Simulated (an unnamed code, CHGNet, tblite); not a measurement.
# Ladder of methods for the lattice parameter a of zinc-blende CuI

Reference value: 6.053 ± 0.003 Å (measured, temperature not stated, no zero-point or thermal correction, our sources range from 6.044 to 6.054; as tabulated in arXiv:2305.18931).

```csv
level (code),value (Å),difference (%)
CHGNet 0.3.0,6.055,+0.03
LDA (unnamed code),5.862,-3.16
PBE (unnamed code),6.079,+0.43
PBE-D4 (unnamed code),5.971,-1.35
r²SCAN (unnamed code),6.023,-0.50
B3LYP (VWN-RPA form) (unnamed code),6.227,+2.87
HSE06 (unnamed code),6.094,+0.68
Hartree–Fock (unnamed code),6.638,+9.66
```

The reference's temperature isn't stated, so close values are not ranked against it. Off by more than 1.25 %, or 1.75 % on the side where a correction would as a rule narrow the miss (bounds picked here): Hartree–Fock (+9.66 %), LDA (-3.16 %), B3LYP (VWN-RPA form) (+2.87 %).

The reference isn't brought to a static lattice, while the calculations are for one, so the differences are not the levels' errors alone. A static lattice is as a rule a little smaller than the measured one. Hartree–Fock: the cell's volume is over a tenth larger than the published one: the level's own overestimate, as the zinc-blende structure was kept and only the volume varied. Cutoffs and k meshes differ between the levels. The unnamed code's density-functional and Hartree–Fock values are scalar-relativistic unless marked +SOC, with PAW data made under PBE.

Machine-learned potentials (CHGNet 0.3.0) are trained on DFT data: a solid inside that data is no test of them.

Differences are worked out from the printed values.

The unnamed code is a first-principles code.
